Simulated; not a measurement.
# BH4+ (triplet): one geometry, many settings at distance B1–H5 = 3.341 Å

What do other methods and options give for BH4+ (triplet) at this geometry, and how long do they take?

The runs use an electronic-structure code, Gaussian basis; the settings change from run to run.

17 further runs of the same task are left out: 12 that didn't finish, 5 set aside as unsound or not needed.

**1. The geometry**

The geometry derives from a PBE0/def2-TZVP stationary point (not a proven minimum). One bond is set to the value named and the two fragments are kept rigid.

5 atoms, charge 1, spin multiplicity 3.

Atoms are counted from 1 here; the program's logs count them from 0.

Bond lengths: B1–H2 1.256 Å, B1–H3 1.256 Å, B1–H4 1.256 Å. Angles: H2–B1–H3 65.3°, H2–B1–H4 135.2°, H3–B1–H4 135.2°.

**2. CASSCF(6,6)/cc-pVDZ**

in.yaml

```yaml
crystal:
  periodic: [false, false, false]
  atoms:
    - {symbol: B, position_ang: [-0.054697, 0.054876, 0.118505]}
    - {symbol: H, position_ang: [0.417777, 0.541171, 1.175809]}
    - {symbol: H, position_ang: [-0.540488, -0.416008, 1.176750]}
    - {symbol: H, position_ang: [-0.526610, 0.526278, -0.945772]}
    - {symbol: H, position_ang: [1.235997, -1.240032, -2.677850]}
basis:
  gaussian: {orbitals: cc-pVDZ}
total_charge: 1
magnetization: {spin_polarized: false, initial_magnetization: 2}
correlation: {active_space: {window: {electrons: 6, orbitals: 6}}}
output: {forces: true}
```

The run is started by

```bash
$ dft run in.yaml --threads 1 --pin off --events-out ev --progress --plain --max-ram 2393MiB
```

The program printed:

```text
Functional definition: HF
  name "HF"
  cite "Fock, Z. Phys. 61, 126 (1930) doi:10.1007/BF01340294"
  parent pbe
  exchange = exact_x
  correlation = 0
304 factors; integrals over basis functions are off by at most 1.7e-3 eV
mean field evaluation 1: about -715.0297 eV, gradient 1.3e1 eV
mean field evaluation 2: about -715.0304 eV, gradient 1.3e1 eV
mean field evaluation 4: about -719.8784 eV, gradient 4.7e0 eV
mean field evaluation 8: about -719.9965 eV, gradient 1.7e-3 eV
mean field evaluation 16: about -716.8406 eV, gradient 3.6e0 eV
mean field -719.99649829 eV, -26.4593832811 hartree, gradient 9.5e-7 eV, S^2 2.000000; 2 other end points of the search recorded, 0 dependent functions left out
reference -719.99649829 eV, -26.4593832811 hartree; 5, 3 occupied and 29, 31 virtual orbitals, 304 factors
state -720.81027070 eV, -26.4892888654 hartree
the calculation of the forces begins
WARN: the results are in doubt because the forces break the atoms' symmetry
Total energy: -720.81027070 eV, -26.4892888654 hartree
Atom 0 at    -0.054697     0.054876     0.118505 Å, force    -1.596121     1.755788    -1.375078 eV/Å
Atom 1 at     0.417777     0.541171     1.175809 Å, force     0.600820    -0.100677     0.255475 eV/Å
Atom 2 at    -0.540488    -0.416008     1.176750 Å, force     0.018806    -0.695126     0.469866 eV/Å
Atom 3 at    -0.526610     0.526278    -0.945772 Å, force     0.967967    -0.951721     0.641061 eV/Å
Atom 4 at     1.235997    -1.240032    -2.677850 Å, force     0.008527    -0.008265     0.008676 eV/Å
Dipole moment:    -0.028688     0.055034     0.499564 e Å
In doubt: the forces break the atoms' symmetry
```

Run time: 0.9 s. Hardware: 1 thread of Arm Neoverse V1, shared host.

From the report: 400 determinants; active occupations 1.99, 1.97, 1.00, 1.00, 0.03, 0.01. Mind the lines of doubt at the end of the log.

**3. CCSD/cc-pVDZ**

in.yaml, as its differences from that of step 2:

```diff
@@ -12,3 +12,4 @@
 magnetization: {spin_polarized: false, initial_magnetization: 2}
-correlation: {active_space: {window: {electrons: 6, orbitals: 6}}}
+hamiltonian: {xc: {name: PBE0}}
+correlation: {method: ccsd, electrons: valence}
 output: {forces: true}
```

The command is unchanged.

The program printed, cut to the lines that bear on the results:

```text
Functional definition: PBE0
  name "PBE0"
  cite "Adamo & Barone, J. Chem. Phys. 110, 6158 (1999) doi:10.1063/1.478522"
  cite "Perdew, Burke & Ernzerhof, Phys. Rev. Lett. 77, 3865 (1996) doi:10.1103/PhysRevLett.77.3865"
  parent pbe
[...]
304 factors; integrals over basis functions are off by at most 1.7e-3 eV
[...]
mean field -724.06285197 eV, -26.6088190226 hartree, gradient 3.0e-6 eV, S^2 2.000000; 1 other end points of the search recorded, 0 dependent functions left out
[...]
1 core orbitals not correlated: weight in the atoms' cores, before any rotation towards them, 1.000 or more for the frozen orbitals, at most 0.000 for the correlated occupied ones
reference -719.75446005 eV, -26.4504885399 hartree; 4, 2 occupied and 29, 31 virtual orbitals, 304 factors
second order -2.02827151 eV of doubles, -0.21028408 eV of singles
cycle   1  -2.64813389 eV  change   -4.1e-1 eV  update   4.9e-2
[...]
cycle  12  -2.82458192 eV  change    4.7e-7 eV  update   2.1e-6
[...]
Total energy: -722.57904198 eV, -26.5542900110 hartree
Atom 0 at    -0.054697     0.054876     0.118505 Å, force    -1.790884     1.791245    -1.699948 eV/Å
Atom 1 at     0.417777     0.541171     1.175809 Å, force     0.642488    -0.081606     0.417529 eV/Å
Atom 2 at    -0.540488    -0.416008     1.176750 Å, force     0.081288    -0.642169     0.418080 eV/Å
Atom 3 at    -0.526610     0.526278    -0.945772 Å, force     1.064623    -1.065004     0.842187 eV/Å
Atom 4 at     1.235997    -1.240032    -2.677850 Å, force     0.002485    -0.002466     0.022152 eV/Å
Dipole moment:    -0.043459     0.043989     0.489068 e Å
```

Run time: 1.9 s. Hardware: 1 thread of Arm Neoverse V1, shared host.

From the report: correlation -2.8246 eV; T1 0.049; largest double amplitude 0.04. The orbitals are Kohn-Sham ones, so correlation energy and T1 don't compare with those on Hartree-Fock orbitals.

**4. MP2 on UHF/6-31G**

in.yaml, as its differences from that of step 3:

```diff
@@ -9,7 +9,6 @@
 basis:
-  gaussian: {orbitals: cc-pVDZ}
+  gaussian: {orbitals: 6-31G}
 total_charge: 1
-magnetization: {spin_polarized: false, initial_magnetization: 2}
-hamiltonian: {xc: {name: PBE0}}
-correlation: {method: ccsd, electrons: valence}
+magnetization: {spin_polarized: true, initial_magnetization: 2}
+correlation: {method: mp2, electrons: all}
 output: {forces: true}
```

Same command.

The program printed, cut to the lines that bear on the results:

```text
Functional definition: HF
  name "HF"
  cite "Fock, Z. Phys. 61, 126 (1930) doi:10.1007/BF01340294"
  parent pbe
[...]
255 factors; integrals over basis functions are off by at most 4.9e-4 eV
[...]
mean field -719.32004138 eV, -26.4345239480 hartree, gradient 2.8e-6 eV, S^2 2.008166; 1 other end points of the search recorded, 0 dependent functions left out
reference -719.32004138 eV, -26.4345239480 hartree; 5, 3 occupied and 12, 14 virtual orbitals, 255 factors
second order -1.25131439 eV of doubles, -0.00000000 eV of singles
[...]
Total energy: -720.57135577 eV, -26.4805089037 hartree
Atom 0 at    -0.054697     0.054876     0.118505 Å, force    -1.934284     1.935156    -1.345664 eV/Å
Atom 1 at     0.417777     0.541171     1.175809 Å, force     0.778856     0.056806     0.071721 eV/Å
Atom 2 at    -0.540488    -0.416008     1.176750 Å, force    -0.057619    -0.778720     0.072543 eV/Å
Atom 3 at    -0.526610     0.526278    -0.945772 Å, force     1.209001    -1.209210     1.182792 eV/Å
Atom 4 at     1.235997    -1.240032    -2.677850 Å, force     0.004046    -0.004032     0.018607 eV/Å
Dipole moment:    -0.043591     0.044141     0.508695 e Å
```

Wall time 0.12 s (1 thread of Arm Neoverse V1, shared host).

From the report: ⟨S²⟩ of the determinant 2.008 (pure triplet: 2.00).

**5. CCSDT(Q)/B/6-31G**

in.yaml, as its differences from that of step 4:

```diff
@@ -12,3 +12,3 @@
 magnetization: {spin_polarized: true, initial_magnetization: 2}
-correlation: {method: mp2, electrons: all}
-output: {forces: true}
+hamiltonian: {xc: {name: PBE0}, pseudopotentials: {relativity: none}}
+correlation: {method: ccsdt_q_b, electrons: outside_noble_gas, diis_vectors: 2}
```

The command is unchanged.

The program printed, cut to the lines that bear on the results:

```text
Functional definition: PBE0
  name "PBE0"
  cite "Adamo & Barone, J. Chem. Phys. 110, 6158 (1999) doi:10.1063/1.478522"
  cite "Perdew, Burke & Ernzerhof, Phys. Rev. Lett. 77, 3865 (1996) doi:10.1103/PhysRevLett.77.3865"
  parent pbe
[...]
385 factors; integrals over basis functions are off by at most 9.0e-8 eV
[...]
mean field -723.61609808 eV, -26.5924011197 hartree, gradient 1.8e-6 eV, S^2 2.003048; 1 other end points of the search recorded, 0 dependent functions left out
1 core orbitals not correlated: weight in the atoms' cores, before any rotation towards them, 1.000 or more for the frozen orbitals, at most 0.000 for the correlated occupied ones
reference -719.05553613 eV, -26.4248035596 hartree; 4, 2 occupied and 12, 14 virtual orbitals, 385 factors
second order -1.28123275 eV of doubles, -0.15994919 eV of singles
cycle   1  -1.76353309 eV  change   -3.3e-1 eV  update   5.3e-2
[...]
cycle  17  -1.97549766 eV  change    4.4e-7 eV  update   5.3e-7
perturbative correction -0.00039771 eV, -0.0000146155 hartree
Total energy: -721.03143151 eV, -26.4974163752 hartree
```

It took 1.9 s on 1 thread of Arm Neoverse V1, shared host.

From the report: ⟨S²⟩ of the determinant 2.003 (pure triplet: 2.00); correlation -1.9759 eV; T1 0.052; largest double amplitude 0.05. The orbitals are Kohn-Sham ones, so correlation energy and T1 don't compare with those on Hartree-Fock orbitals.

**6. CCSDT(Q) on ROHF/STO-3G**

in.yaml

```yaml
crystal:
  periodic: [false, false, false]
  atoms:
    - {symbol: B, position_ang: [-0.054697, 0.054876, 0.118505]}
    - {symbol: H, position_ang: [0.417777, 0.541171, 1.175809]}
    - {symbol: H, position_ang: [-0.540488, -0.416008, 1.176750]}
    - {symbol: H, position_ang: [-0.526610, 0.526278, -0.945772]}
    - {symbol: H, position_ang: [1.235997, -1.240032, -2.677850]}
basis:
  gaussian: {orbitals: STO-3G}
total_charge: 1
magnetization: {spin_polarized: false, initial_magnetization: 2}
correlation: {method: ccsdt_q, electrons: outside_noble_gas}
output: {forces: true}
```

The command is unchanged.

The program printed:

```text
Functional definition: HF
  name "HF"
  cite "Fock, Z. Phys. 61, 126 (1930) doi:10.1007/BF01340294"
  parent pbe
  exchange = exact_x
  correlation = 0
124 factors; integrals over basis functions are off by at most 1.7e-8 eV
mean field evaluation 1: about -709.6970 eV, gradient 9.1e0 eV
mean field evaluation 2: about -709.6962 eV, gradient 9.1e0 eV
mean field evaluation 4: about -709.9097 eV, gradient 3.5e0 eV
mean field evaluation 8: about -710.3500 eV, gradient 2.0e-2 eV
mean field evaluation 16: about -710.3428 eV, gradient 1.0e0 eV
mean field -710.34999507 eV, -26.1048808262 hartree, gradient 9.9e-7 eV, S^2 2.000000; 0 other end points of the search recorded, 0 dependent functions left out
1 core orbitals not correlated: weight in the atoms' cores, before any rotation towards them, 1.000 or more for the frozen orbitals, at most 0.000 for the correlated occupied ones
reference -710.34999507 eV, -26.1048808262 hartree; 4, 2 occupied and 4, 6 virtual orbitals, 124 factors
second order -0.90155961 eV of doubles, -0.01894032 eV of singles
cycle   1  -1.22266727 eV  change   -3.0e-1 eV  update   4.6e-2
cycle   2  -1.40106963 eV  change   -1.8e-1 eV  update   2.0e-2
cycle   3  -1.41517563 eV  change   -1.4e-2 eV  update   6.2e-3
cycle   4  -1.41775176 eV  change   -2.6e-3 eV  update   2.1e-3
cycle   5  -1.41621965 eV  change    1.5e-3 eV  update   9.5e-4
cycle   6  -1.41754309 eV  change   -1.3e-3 eV  update   4.9e-4
cycle   7  -1.41700841 eV  change    5.3e-4 eV  update   1.8e-4
cycle   8  -1.41724609 eV  change   -2.4e-4 eV  update   5.9e-5
cycle   9  -1.41723948 eV  change    6.6e-6 eV  update   1.6e-5
cycle  10  -1.41722927 eV  change    1.0e-5 eV  update   7.1e-6
cycle  11  -1.41722888 eV  change    3.9e-7 eV  update   4.5e-6
cycle  12  -1.41722982 eV  change   -9.3e-7 eV  update   2.6e-6
cycle  13  -1.41722911 eV  change    7.0e-7 eV  update   1.0e-6
cycle  14  -1.41722904 eV  change    7.0e-8 eV  update   3.7e-7
perturbative correction -0.00024893 eV, -0.0000091481 hartree
the calculation of the forces begins
mean field evaluation 32: about -710.3500 eV, gradient 9.9e-7 eV
Total energy: -711.76747304 eV, -26.1569721810 hartree
Atom 0 at    -0.054697     0.054876     0.118505 Å, force    -1.815906     1.816280    -1.716326 eV/Å
Atom 1 at     0.417777     0.541171     1.175809 Å, force     1.435868     0.709604     0.426428 eV/Å
Atom 2 at    -0.540488    -0.416008     1.176750 Å, force    -0.710812    -1.434643     0.428536 eV/Å
Atom 3 at    -0.526610     0.526278    -0.945772 Å, force     1.086831    -1.087224     0.855009 eV/Å
Atom 4 at     1.235997    -1.240032    -2.677850 Å, force     0.004019    -0.004017     0.006354 eV/Å
Dipole moment:    -0.043253     0.043824     0.530315 e Å
```

Run time: 2.4 s. Hardware: 1 thread of Arm Neoverse V1, shared host.

From the report: correlation -1.4175 eV; T1 0.014; largest double amplitude 0.06.

**7. All runs side by side**

Where basis and cores are those of an earlier FCI/cc-pVDZ run (-722.6459 eV), and the state is the same kind, the miss against it is given. † marks a result that the program doubts.

| level | correlated | functions | energy (eV) | from FCI (meV) | time |
| --- | --- | --- | --- | --- | --- |
| CASSCF(6,6)/cc-pVDZ † |  | 34 | -720.8103 | 1835.6 | 0.9 s |
| CCSD/cc-pVDZ (on PBE0 orbitals) | valence | 34 | -722.5790 | 66.9 | 1.9 s |
| MP2 on UHF/6-31G | all | 17 | -720.5714 |  | 0.12 s |
| CCSDT(Q)/B/6-31G (on PBE0 orbitals) | outside noble gas | 17 | -721.0314 |  | 1.9 s |
| CCSDT(Q) on ROHF/STO-3G | outside noble gas | 9 | -711.7675 |  | 2.4 s |

**8. Results**

```
quantity                           value
    runs                               5
quickest        MP2 on UHF/6-31G, 0.12 s
 slowest  CCSDT(Q) on ROHF/STO-3G, 2.4 s
```

In words: Total energies in different bases, with other cores or another treatment of relativity can't be set against each other. CCSDT(Q) on ROHF/STO-3G took 20 times as long as MP2 on UHF/6-31G; the jobs differ in more than the method. Hartree-Fock, CASSCF and CASCI lack dynamic correlation by design. Cores frozen from Kohn-Sham orbitals shift the total energy.
